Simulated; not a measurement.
# NH4 (doublet): one geometry, many settings at distance N1–H4 along a hydrogen transfer = 1.012 Å

Aim: run NH4 (doublet) at one geometry under a spread of methods and options, and see what each costs and gives.

Computed with an electronic-structure code, Gaussian basis. Level: the settings change from run to run.

5 further runs of the same task are left out: 5 that didn't finish.

## 1. The geometry

The geometry derives from fragments relaxed apart (PBE0/def2-TZVP) and kept rigid, so it is no stationary point. A hydrogen atom is moved between rigid fragments.

5 atoms, charge 0, spin multiplicity 2.

Atoms are counted from 1 here; the program's logs count them from 0.

Bond lengths: N1–H2 1.012 Å, N1–H3 1.012 Å, N1–H4 1.012 Å. Angles: H2–N1–H3 107.1°, H2–N1–H4 107.1°, H3–N1–H4 107.1°.

## 2. HF/6-31G*

in.yaml

```yaml
crystal:
  periodic: [false, false, false]
  atoms:
    - {symbol: N, position_ang: [-0.149857, -0.031601, -0.049186]}
    - {symbol: H, position_ang: [-0.447137, 0.936233, -0.049186]}
    - {symbol: H, position_ang: [-0.447136, -0.433900, 0.831073]}
    - {symbol: H, position_ang: [0.862603, -0.031600, -0.049187]}
    - {symbol: H, position_ang: [2.114143, -0.031600, -0.049187]}
basis:
  gaussian: {orbitals: "6-31G*"}
magnetization: {spin_polarized: true, initial_magnetization: 1}
hamiltonian: {xc: hf}
output: {orbitals: {seedname: orbitals}}
```

Launch:

```sh
> dft run in.yaml --threads 1 --pin off --events-out ev --progress --plain --max-ram 2393MiB
```

Log:

```text
Functional definition: HF
  name "HF"
  cite "Fock, Z. Phys. 61, 126 (1930) doi:10.1007/BF01340294"
  parent pbe
  exchange = exact_x
  correlation = 0
264 factors; integrals over basis functions are off by at most 7.1e-4 eV
mean field evaluation 1: about -1539.9329 eV, gradient 1.9e1 eV
mean field evaluation 2: about -1539.9326 eV, gradient 1.9e1 eV
mean field evaluation 4: about -1541.7983 eV, gradient 2.2e0 eV
mean field evaluation 8: about -1541.8665 eV, gradient 2.8e-2 eV
mean field -1541.86634174 eV, -56.6625429444 hartree, gradient 2.2e-5 eV, S^2 0.755315; 0 other end points of the search recorded, 0 dependent functions left out
reference -1541.86634174 eV, -56.6625429444 hartree; 6, 5 occupied and 17, 18 virtual orbitals, 264 factors
Total energy: -1541.86634174 eV, -56.6625429444 hartree
```

It took 0.12 s on 1 thread of AMD EPYC 7R43, shared host.

From the report: ⟨S²⟩ of the determinant 0.755 (pure doublet: 0.75).

## 3. NEVPT2(3,2)/6-31G

Changes to in.yaml since step 2:

```diff
@@ -9,5 +9,4 @@
 basis:
-  gaussian: {orbitals: "6-31G*"}
-magnetization: {spin_polarized: true, initial_magnetization: 1}
-hamiltonian: {xc: hf}
-output: {orbitals: {seedname: orbitals}}
+  gaussian: {orbitals: 6-31G}
+magnetization: {spin_polarized: false, initial_magnetization: 1}
+correlation: {method: sc_nevpt2, electrons: outside_noble_gas, active_space: {window: {electrons: 3, orbitals: 2}}}
```

Launched as before.

Log:

```text
Functional definition: HF
  name "HF"
  cite "Fock, Z. Phys. 61, 126 (1930) doi:10.1007/BF01340294"
  parent pbe
  exchange = exact_x
  correlation = 0
260 factors; integrals over basis functions are off by at most 3.3e-4 eV
mean field evaluation 1: about -1539.3368 eV, gradient 2.5e1 eV
mean field evaluation 2: about -1539.3351 eV, gradient 2.5e1 eV
mean field evaluation 4: about -1541.1601 eV, gradient 3.0e0 eV
mean field evaluation 8: about -1541.2204 eV, gradient 2.7e-4 eV
mean field -1541.22035865 eV, -56.6388035036 hartree, gradient 2.8e-6 eV, S^2 0.750000; 0 other end points of the search recorded, 0 dependent functions left out
reference -1541.22035865 eV, -56.6388035036 hartree; 6, 5 occupied and 11, 12 virtual orbitals, 260 factors
state -1541.22035865 eV, -56.6388035036 hartree
state -1541.22035865 eV, -56.6388035036 hartree; corrected -1544.39339385 eV, -56.7554103965 hartree
WARN: 1 active orbitals are nearly empty or full. The corrections depend on them more than the energy does, and are more stable in an active space without them
Total energy: -1544.39339385 eV, -56.7554103965 hartree
```

Run time: 0.27 s. Hardware: 1 thread of AMD EPYC 7R43, shared host.

From the report: 2 determinants; active occupations 2.00, 1.00. The report marks this result as in doubt.

## 4. CISD/cc-pVDZ

Changes to in.yaml since step 3:

```diff
@@ -9,4 +9,5 @@
 basis:
-  gaussian: {orbitals: 6-31G}
+  gaussian: {orbitals: cc-pVDZ}
 magnetization: {spin_polarized: false, initial_magnetization: 1}
-correlation: {method: sc_nevpt2, electrons: outside_noble_gas, active_space: {window: {electrons: 3, orbitals: 2}}}
+correlation: {active_space: {ras: {orbitals: [5, 1, 28], electrons: 11, max_holes: 2, max_particles: 2}, fixed_orbitals: true}}
+output: {forces: true}
```

Launched as before.

Log:

```text
Functional definition: HF
  name "HF"
  cite "Fock, Z. Phys. 61, 126 (1930) doi:10.1007/BF01340294"
  parent pbe
  exchange = exact_x
  correlation = 0
308 factors; integrals over basis functions are off by at most 1.3e-3 eV
mean field evaluation 1: about -1540.1486 eV, gradient 2.6e1 eV
mean field evaluation 2: about -1540.1486 eV, gradient 2.6e1 eV
mean field evaluation 4: about -1542.1086 eV, gradient 3.2e0 eV
mean field evaluation 8: about -1542.1852 eV, gradient 4.6e-4 eV
mean field -1542.18522581 eV, -56.6742617178 hartree, gradient 6.7e-7 eV, S^2 0.750000; 0 other end points of the search recorded, 0 dependent functions left out
reference -1542.18522581 eV, -56.6742617178 hartree; 6, 5 occupied and 28, 29 virtual orbitals, 308 factors
state -1547.69326878 eV, -56.8766785635 hartree
the calculation of the forces begins
Total energy: -1547.69326878 eV, -56.8766785635 hartree
Atom 0 at    -0.149857    -0.031601    -0.049186 Å, force    -1.211787    -0.381131    -0.593233 eV/Å
Atom 1 at    -0.447137     0.936233    -0.049186 Å, force     0.016114     0.316528     0.144448 eV/Å
Atom 2 at    -0.447136    -0.433900     0.831073 Å, force     0.016114    -0.000194     0.347930 eV/Å
Atom 3 at     0.862603    -0.031600    -0.049187 Å, force     0.090029     0.034793     0.054156 eV/Å
Atom 4 at     2.114143    -0.031600    -0.049187 Å, force     1.089529     0.030003     0.046699 eV/Å
Dipole moment:     0.074972     0.169010     0.263066 e Å
```

Run time: 2.2 s. Hardware: 1 thread of AMD EPYC 7R43, shared host.

From the report: 26,525 determinants.

## 5. All runs side by side

Where basis and cores are those of an earlier FCI/6-31G run (-1544.8770 eV), and the state is the same kind, the miss against it is given. † marks a result that the program doubts.

| level | correlated | functions | energy (eV) | from FCI (meV) | time |
| --- | --- | --- | --- | --- | --- |
| HF/6-31G* |  | 23 | -1541.8663 |  | 0.12 s |
| NEVPT2(3,2)/6-31G † | outside noble gas | 17 | -1544.3934 | 483.6 | 0.27 s |
| CISD/cc-pVDZ | all | 34 | -1547.6933 |  | 2.2 s |

## 6. What came out

```
quantity                value
    runs                    3
quickest    HF/6-31G*, 0.12 s
 slowest  CISD/cc-pVDZ, 2.2 s
```

What this shows: Total energies in different bases, with other cores or another treatment of relativity can't be set against each other. CISD/cc-pVDZ took 18 times as long as HF/6-31G*; the jobs differ in more than the method.
